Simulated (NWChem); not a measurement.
# CS (carbon monosulfide) at TDA-PBE/def2-TZVP

We compute the excited states of CS (carbon monosulfide). 

The results are computed with NWChem 7.3.0.

2 further runs of the same task are left out: 2 set aside as unsound or not needed.

**The experiment to reproduce.**

From NIST CCCBDB, for the gas: dipole moment 1.98 D.

How close the calculation comes is told below.

## (1) The system as given

CS has 2 atoms, charge 0, and is taken as a singlet. SMILES: `[C-]#[S+]`. The bond length is the measured one.

Bond lengths: C1–S2 1.535 Å.

## (2) The vertical excitations at TDA-PBE/def2-TZVP

cs.nw

```
start cs
memory 2200 mb
charge 0

geometry units angstrom noautosym nocenter noautoz
  C      0.000000     0.000000     0.000000
  S      0.000000     0.000000     1.534941
end

basis spherical bse
  * library def2-TZVP
end

dft
  xc xpbe96 cpbe96
  mult 1
  grid medium
  convergence energy 1e-08
  iterations 100
  mulliken
  noprint "final vectors analysis"
end

tddft
  cis
  nroots 4
  notriplet
end

task tddft energy
```

Launch:

```console
$ nwchem cs.nw > cs.out
```

Output:

```text
[...]
          Wavefunction type:  closed shell.
          No. of atoms     :     2
          No. of electrons :    22
[...]
          Charge           :     0
          Spin multiplicity:     1
[...]
          AO basis - number of functions:    68
[...]
              XC Information
              --------------
          PerdewBurkeErnzerhof Exchange Functional  1.000
            Perdew 1991 LDA Correlation Functional  1.000 local
           PerdewBurkeErnz. Correlation Functional  1.000 non-local
[...]
 d= 0,ls=0.0,diis     1   -435.9900475393 -4.69D+02  9.10D-03  7.03D-01     1.0
[...]
 d= 0,ls=0.0,diis    11   -436.0208611702 -8.35D-10  3.05D-08  7.27D-12     8.5
         Total DFT energy =     -436.020861170150
      One electron energy =     -666.025942315118
           Coulomb energy =      227.663369197286
    Exchange-Corr. energy =      -30.754684528776
 Nuclear repulsion energy =       33.096396476458
[...]
      Total Density - Mulliken Population Analysis
     ---------------------------------------------
    Atom       Charge   Shell Charges
 -----------   ------   -------------------------------------------------------
    1 C    6     6.10   0.86  1.11  0.67  0.85  0.42  0.98  0.88  0.27  0.01  0.05  0.00
    2 S   16    15.90   2.01  0.47  1.48  1.15  0.70  4.19  1.66  0.96  2.28  0.90  0.04  0.05  0.01
[...]
  Root   1 singlet a              0.178587104 a.u.                4.8596 eV
[...]
     Dipole Oscillator Strength                    0.0106138668
[...]
     Total Oscillator Strength                     0.0106174031
[...]
  Root   2 singlet a              0.178587104 a.u.                4.8596 eV
[...]
  Root   3 singlet a              0.203545079 a.u.                5.5387 eV
[...]
     Dipole Oscillator Strength                    0.0000000000
[...]
     Total Oscillator Strength                     0.0000000000
[...]
  Root   4 singlet a              0.215387149 a.u.                5.8610 eV
[...]
     Dipole Oscillator Strength                    0.0000000000
[...]
     Total Oscillator Strength                     0.0000000026
[...]
```

Wall time 18 s (1 thread of Intel Xeon Platinum 8488C (Sapphire Rapids), shared host); peak memory 0.11 GiB.

The roots found:

```tsv
excited state	energy (eV)	strength	label
1	4.860	0.0106	singlet a
2	4.860	0.0106	singlet a
3	5.539	0.0000	singlet a
4	5.861	0.0000	singlet a
```

## (3) Outcome

At TDA-PBE/def2-TZVP:

| quantity | value |
| --- | --- |
| ground-state or mean-field energy | -436.02086 Eh |
| dipole moment (of the density that the program reports) | 1.97 D |
| lowest singlet excitation energy | 4.86 eV |

**Reading.** The brightest of the 4 transitions from the ground state lies at 4.86 eV (255 nm, f = 0.021, degenerate roots summed). The measured dipole moment is 1.98 D (NIST CCCBDB); the computed value is within 0.01 D.
